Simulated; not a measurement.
# AlO+ (triplet): wave-function methods side by side at distance Al1–O2 = 2.424 Å, 6-31G, part 2 of 2

Gaussian basis; 6-31G, core rule «outside noble gas», up to 6 orbitals frozen. Earlier steps stand in the parts before.

## 9. CISDTQ

Contents of in.yaml:

```yaml
crystal:
  periodic: [false, false, false]
  atoms:
    - {symbol: Al, position_ang: [0.000000, 0.000000, 0.000000]}
    - {symbol: O, position_ang: [0.000000, 0.000000, 2.424000]}
basis:
  gaussian: {orbitals: 6-31G}
total_charge: 1
magnetization: {spin_polarized: false, initial_magnetization: 2}
correlation: {active_space: {ras: {orbitals: [3, 2, 11], electrons: 8, max_holes: 4, max_particles: 4}, fixed_orbitals: true}}
```

Started as:

```sh
$ dft run in.yaml --threads 1 --pin off --events-out ev --progress --plain --max-ram 2393MiB
```

Output, cut to the lines that bear on the results:

```text
Functional definition: HF
  name "HF"
  cite "Fock, Z. Phys. 61, 126 (1930) doi:10.1007/BF01340294"
  parent pbe
[...]
213 factors; integrals over basis functions are off by at most 2.1e-4 eV
[...]
mean field -8610.40938975 eV, -316.4267087282 hartree, gradient 2.0e-6 eV, S^2 2.000000; 11 other end points of the search recorded, 0 dependent functions left out
reference -8610.40938975 eV, -316.4267087282 hartree; 11, 9 occupied and 11, 13 virtual orbitals, 213 factors
state -8613.17597328 eV, -316.5283787975 hartree
Total energy: -8613.17597328 eV, -316.5283787975 hartree
```

Run time: 2.5 s. Hardware: 1 thread of Arm Neoverse V1, shared host.

From the report: 142,604 determinants.

## 10. CCSDTQ on ROHF

Changes to in.yaml since step 9:

```diff
@@ -9,2 +9,2 @@
 magnetization: {spin_polarized: false, initial_magnetization: 2}
-correlation: {active_space: {ras: {orbitals: [3, 2, 11], electrons: 8, max_holes: 4, max_particles: 4}, fixed_orbitals: true}}
+correlation: {method: ccsdtq, electrons: outside_noble_gas}
```

The command is unchanged.

Output, cut to the lines that bear on the results:

```text
Functional definition: HF
  name "HF"
  cite "Fock, Z. Phys. 61, 126 (1930) doi:10.1007/BF01340294"
  parent pbe
[...]
382 factors; integrals over basis functions are off by at most 3.8e-8 eV
[...]
mean field -8610.40942747 eV, -316.4267101143 hartree, gradient 2.0e-6 eV, S^2 2.000000; 11 other end points of the search recorded, 0 dependent functions left out
[...]
determinant -8610.40942747 eV, -316.4267101143 hartree, with singles and doubles -8613.15128201 eV, -316.5274714101 hartree
determinant -8610.19460870 eV, -316.4188156703 hartree, with singles and doubles -8613.02301467 eV, -316.5227576726 hartree
determinant -8603.02327167 eV, -316.1552738951 hartree, with singles and doubles -8605.45210541 eV, -316.2445318889 hartree
determinant -8610.40942747 eV, -316.4267101143 hartree, with singles and doubles -8613.15201112 eV, -316.5274982044 hartree
determinant -8610.19460870 eV, -316.4188156703 hartree, with singles and doubles -8613.02748826 eV, -316.5229220738 hartree
[...]
6 core orbitals not correlated: weight in the atoms' cores, before any rotation towards them, 1.000 or more for the frozen orbitals, at most 0.000 for the correlated occupied ones
reference -8610.40942747 eV, -316.4267101143 hartree; 5, 3 occupied and 11, 13 virtual orbitals, 382 factors
second order -2.01278214 eV of doubles, -0.03961927 eV of singles
cycle   1  -2.48032680 eV  change   -4.3e-1 eV  update   7.3e-2
[...]
cycle  22  -2.76994471 eV  change   -5.0e-8 eV  update   8.4e-7
Total energy: -8613.17937218 eV, -316.5285037050 hartree
```

It took 19 s on 1 thread of Arm Neoverse V1, shared host.

From the report: correlation -2.7699 eV; T1 0.016; largest double amplitude 0.11.

## 11. CCSDTQ on UHF

Changes to in.yaml since step 10:

```diff
@@ -8,3 +8,3 @@
 total_charge: 1
-magnetization: {spin_polarized: false, initial_magnetization: 2}
+magnetization: {spin_polarized: true, initial_magnetization: 2}
 correlation: {method: ccsdtq, electrons: outside_noble_gas}
```

Same command.

Output, cut to the lines that bear on the results:

```text
Functional definition: HF
  name "HF"
  cite "Fock, Z. Phys. 61, 126 (1930) doi:10.1007/BF01340294"
  parent pbe
[...]
382 factors; integrals over basis functions are off by at most 3.8e-8 eV
[...]
mean field -8610.48794194 eV, -316.4295954681 hartree, gradient 1.8e-6 eV, S^2 2.012565; 13 other end points of the search recorded, 0 dependent functions left out
determinant -8610.48794194 eV, -316.4295954681 hartree, with singles and doubles -8613.15245121 eV, -316.5275143775 hartree
determinant -8610.31814148 eV, -316.4233554163 hartree, with singles and doubles -8613.02495193 eV, -316.5228288653 hartree
determinant -8604.85803466 eV, -316.2227001914 hartree, with singles and doubles -8608.27664807 eV, -316.3483319171 hartree
determinant -8610.48794194 eV, -316.4295954681 hartree, with singles and doubles -8613.15314954 eV, -316.5275400408 hartree
determinant -8610.31814148 eV, -316.4233554163 hartree, with singles and doubles -8613.03059253 eV, -316.5230361536 hartree
6 core orbitals not correlated: weight in the atoms' cores, before any rotation towards them, 1.000 or more for the frozen orbitals, at most 0.000 for the correlated occupied ones
reference -8610.48794194 eV, -316.4295954681 hartree; 5, 3 occupied and 11, 13 virtual orbitals, 382 factors
second order -2.00348083 eV of doubles, -0.00000000 eV of singles
cycle   1  -2.40985565 eV  change   -4.1e-1 eV  update   7.2e-2
[...]
cycle  22  -2.69245843 eV  change   -1.8e-7 eV  update   9.8e-7
Total energy: -8613.18040038 eV, -316.5285414905 hartree
```

It took 19 s on 1 thread of Arm Neoverse V1, shared host.

From the report: ⟨S²⟩ of the determinant 2.013 (pure triplet: 2.00); correlation -2.6925 eV; T1 0.010; largest double amplitude 0.11.

## 12. CASSCF and MRCISD+Q, 4 electrons in 4 orbitals

Contents of in.yaml:

```yaml
crystal:
  periodic: [false, false, false]
  atoms:
    - {symbol: Al, position_ang: [0.000000, 0.000000, 0.000000]}
    - {symbol: O, position_ang: [0.000000, 0.000000, 2.424000]}
basis:
  gaussian: {orbitals: 6-31G}
total_charge: 1
magnetization: {spin_polarized: false, initial_magnetization: 2}
correlation: {method: fic_mrcisd_q, electrons: outside_noble_gas, active_space: {window: {electrons: 4, orbitals: 4}}}
```

The command is unchanged.

Output, cut to the lines that bear on the results:

```text
Functional definition: HF
  name "HF"
  cite "Fock, Z. Phys. 61, 126 (1930) doi:10.1007/BF01340294"
  parent pbe
[...]
213 factors; integrals over basis functions are off by at most 2.1e-4 eV
[...]
mean field -8610.40938975 eV, -316.4267087282 hartree, gradient 2.0e-6 eV, S^2 2.000000; 11 other end points of the search recorded, 0 dependent functions left out
reference -8610.40938975 eV, -316.4267087282 hartree; 11, 9 occupied and 11, 13 virtual orbitals, 213 factors
state -8610.82161949 eV, -316.4418578916 hartree
contracted CI cycle   1: correlation 0.00000000 eV, 0.0000000000 hartree, residual 1.25e1 eV
contracted CI cycle   2: correlation -2.07058162 eV, -0.0760924709 hartree, residual 2.29e0 eV
contracted CI cycle   3: correlation -2.21499879 eV, -0.0813997042 hartree, residual 8.90e-1 eV
contracted CI cycle   4: correlation -2.23353822 eV, -0.0820810157 hartree, residual 3.06e-1 eV
contracted CI cycle   5: correlation -2.23540599 eV, -0.0821496548 hartree, residual 8.94e-2 eV
contracted CI cycle   6: correlation -2.23558026 eV, -0.0821560594 hartree, residual 2.69e-2 eV
contracted CI cycle   7: correlation -2.23559626 eV, -0.0821566471 hartree, residual 9.97e-3 eV
contracted CI cycle   8: correlation -2.23559897 eV, -0.0821567467 hartree, residual 4.16e-3 eV
contracted CI cycle   9: correlation -2.23559947 eV, -0.0821567650 hartree, residual 2.09e-3 eV
contracted CI cycle  10: correlation -2.23559958 eV, -0.0821567692 hartree, residual 9.32e-4 eV
state -8610.82161949 eV, -316.4418578916 hartree; corrected -8613.18259152 eV, -316.5286220136 hartree
Total energy: -8613.18259152 eV, -316.5286220136 hartree
```

It took 0.94 s on 1 thread of Arm Neoverse V1, shared host.

From the report: 8 determinants; active occupations 1.94, 1.00, 1.00, 0.06.

## 13. CASSCF and NEVPT2, 4 electrons in 4 orbitals

Changes to in.yaml since step 12:

```diff
@@ -9,2 +9,2 @@
 magnetization: {spin_polarized: false, initial_magnetization: 2}
-correlation: {method: fic_mrcisd_q, electrons: outside_noble_gas, active_space: {window: {electrons: 4, orbitals: 4}}}
+correlation: {method: sc_nevpt2, electrons: outside_noble_gas, active_space: {window: {electrons: 4, orbitals: 4}}}
```

Same command.

Output, cut to the lines that bear on the results:

```text
Functional definition: HF
  name "HF"
  cite "Fock, Z. Phys. 61, 126 (1930) doi:10.1007/BF01340294"
  parent pbe
[...]
213 factors; integrals over basis functions are off by at most 2.1e-4 eV
[...]
mean field -8610.40938975 eV, -316.4267087282 hartree, gradient 2.0e-6 eV, S^2 2.000000; 11 other end points of the search recorded, 0 dependent functions left out
reference -8610.40938975 eV, -316.4267087282 hartree; 11, 9 occupied and 11, 13 virtual orbitals, 213 factors
state -8610.82161949 eV, -316.4418578916 hartree
state -8610.82161949 eV, -316.4418578916 hartree; corrected -8612.51139876 eV, -316.5039561347 hartree
Total energy: -8612.51139876 eV, -316.5039561347 hartree
```

Wall time 0.63 s (1 thread of Arm Neoverse V1, shared host).

From the report: 8 determinants; active occupations 1.94, 1.00, 1.00, 0.06.

## 14. Full CI

Changes to in.yaml since step 13:

```diff
@@ -9,2 +9,2 @@
 magnetization: {spin_polarized: false, initial_magnetization: 2}
-correlation: {method: sc_nevpt2, electrons: outside_noble_gas, active_space: {window: {electrons: 4, orbitals: 4}}}
+correlation: {method: fci, electrons: outside_noble_gas}
```

The command is unchanged.

Output, cut to the lines that bear on the results:

```text
Functional definition: HF
  name "HF"
  cite "Fock, Z. Phys. 61, 126 (1930) doi:10.1007/BF01340294"
  parent pbe
[...]
382 factors; integrals over basis functions are off by at most 3.8e-8 eV
[...]
mean field -8610.40942747 eV, -316.4267101143 hartree, gradient 2.0e-6 eV, S^2 2.000000; 11 other end points of the search recorded, 0 dependent functions left out
[...]
determinant -8610.40942747 eV, -316.4267101143 hartree, with singles and doubles -8613.15115641 eV, -316.5274667947 hartree
determinant -8610.19460870 eV, -316.4188156703 hartree, with singles and doubles -8613.02289663 eV, -316.5227533347 hartree
determinant -8610.40942747 eV, -316.4267101143 hartree, with singles and doubles -8613.15188566 eV, -316.5274935941 hartree
determinant -8610.19460870 eV, -316.4188156703 hartree, with singles and doubles -8613.02737167 eV, -316.5229177894 hartree
6 core orbitals not correlated: weight in the atoms' cores, before any rotation towards them, 1.000 or more for the frozen orbitals, at most 0.000 for the correlated occupied ones
reference -8610.40942747 eV, -316.4267101143 hartree; 5, 3 occupied and 11, 13 virtual orbitals, 382 factors
state -8613.17931346 eV, -316.5285015469 hartree
Total energy: -8613.17931346 eV, -316.5285015469 hartree
```

It took 6 s on 1 thread of Arm Neoverse V1, shared host.

From the report: 827,648 determinants, symmetry A2.

## 15. How many determinants matter

Natural occupations of the FCI state about the gap (report; correlated orbitals 1 to 10): 1.989, 1.978, 1.875, 0.995, 0.995, 0.047, 0.047, 0.041, 0.012, 0.008. The count of effectively unpaired electrons, Σ n²(2 − n)², is 2.08; a single determinant of this spin has 2.

## 16. All levels against the top one

The yardstick is full CI for this spin, exact in this basis with these frozen cores. Rows without a time come out of other runs: HF, MP2 and CCSD of CCSD(T), CCSDT of CCSDT(Q), CASSCF and MRCISD of the multireference runs.

Differences are taken before rounding.

```csv
method,energy from the lowest RHF (meV),from FCI (meV),time
RHF,0.0,+2769.9,
UHF,-78.5,+2691.4,
RMP2,-2052.3,+717.6,
UMP2,-2081.9,+688.0,
CISD,-2612.4,+157.5,0.82 s
RCCSD,-2742.5,+27.4,
UCCSD,-2743.7,+26.2,
RCCSD(T),-2764.1,+5.9,1.2 s
UCCSD(T),-2765.0,+4.9,1.1 s
BCCD(T),-2764.0,+6.0,1.2 s
RCCSDT,-2769.1,+0.8,
UCCSDT,-2770.1,-0.2,
CISDTQ,-2766.6,+3.3,2.5 s
RCCSDT(Q),-2769.8,+0.1,3.2 s
UCCSDT(Q),-2770.9,-1.0,3 s
RCCSDTQ,-2770.0,-0.1,19 s
UCCSDTQ,-2771.0,-1.1,19 s
CASSCF pair,-412.2,+2357.7,
NEVPT2 pair,-2102.0,+667.9,0.63 s
MRCISD pair,-2647.8,+122.1,
MRCISD+Q pair,-2773.2,-3.3,0.94 s
FCI,-2769.9,0,6 s
```

Among the levels timed on like hardware and quicker than the yardstick, those that no quicker one beats, quickest first: NEVPT2 pair (0.63 s, +667.9 meV); CISD (0.82 s, +157.5 meV); MRCISD+Q pair (0.94 s, -3.3 meV); UCCSDT(Q) (3 s, -1.0 meV); RCCSDT(Q) (3.2 s, +0.1 meV).

## 17. Outcome

This closing draws on all 2 parts.

| quantity | value |
| --- | --- |
| FCI below the RHF energy | -2.7699 eV |
| RMP2 from FCI | +717.6 meV |
| UMP2 from FCI | +688.0 meV |
| RCCSD from FCI | +27.4 meV |
| RCCSD(T) from FCI | +5.9 meV |
| UCCSD(T) from FCI | +4.9 meV |
| RCCSDT(Q) from FCI | +0.1 meV |
| UCCSDT(Q) from FCI | -1.0 meV |
| NEVPT2 pair from FCI | +667.9 meV |
| MRCISD+Q pair from FCI | -3.3 meV |
| levels within 1 kcal/mol (43 meV) | RCCSD, UCCSD, RCCSD(T), UCCSD(T), BCCD(T), RCCSDT, UCCSDT, CISDTQ, RCCSDT(Q), UCCSDT(Q), RCCSDTQ, UCCSDTQ, MRCISD+Q pair |
| T1 diagnostic | 0.017 |
| effectively unpaired electrons | 2.08 |

RCCSD(T) lands +5.9 meV from the yardstick (0.2 % of the correlation energy). MRCISD+Q pair falls below full CI: the +Q correction isn't variational, and the cores differ from full CI's. One determinant dominates. Of the multireference levels listed MRCISD+Q pair comes nearest in total energy (-3.3 meV), which doesn't show that its space is the better one. These misses are within one basis, not against nature; the frozen cores of restricted and unrestricted runs differ, which can shift their rows.

For cost: RCCSDT(Q) gets within 0.1 meV in 3.2 s, where FCI took 6 s; the quickest level in the cost chart, NEVPT2 pair, takes 0.63 s and misses by 667.9 meV.
